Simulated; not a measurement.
SnTe:
```yaml
crystal:
  lattice:
    - [0.00000, 3.11793, 3.11793]
    - [3.11793, 0.00000, 3.11793]
    - [3.11793, 3.11793, 0.00000]
  atoms:
    - { symbol: Te, position: [0.00000, 0.00000, 0.00000] }
    - { symbol: Sn, position: [0.50000, 0.50000, 0.50000] }
```

Relaxed with LDA.

Decompose the optical modes at the zone centre into irreducible representations, and say which are infrared and Raman allowed.

Point group m-3m: Γ_opt = T1u. Infrared: T1u. Raman: none.

Assign frequencies (DFPT, LDA in a plane-wave PAW code).

T1u 33 cm⁻¹.

Space group Fm-3m (rock salt). Symmetry was held in the LDA relaxation; of distortions, only those at the zone centre were tested. The measured gap is 0.30 eV (bulk gap, ARPES or transport; rounded; 0 K or low temperature; 4 K; as given in Yoichi Ando, Journal of the Physical Society of Japan (2013), arXiv:1304.5693), which this level misses. As this level gives no gap, phonon frequencies hold no LO–TO term and depend on the k-mesh and smearing (Fermi–Dirac, 0.1 eV here). Spin–orbit coupling is left out wherever it is not named.

Potentials: the later of the program's two PAW sets.
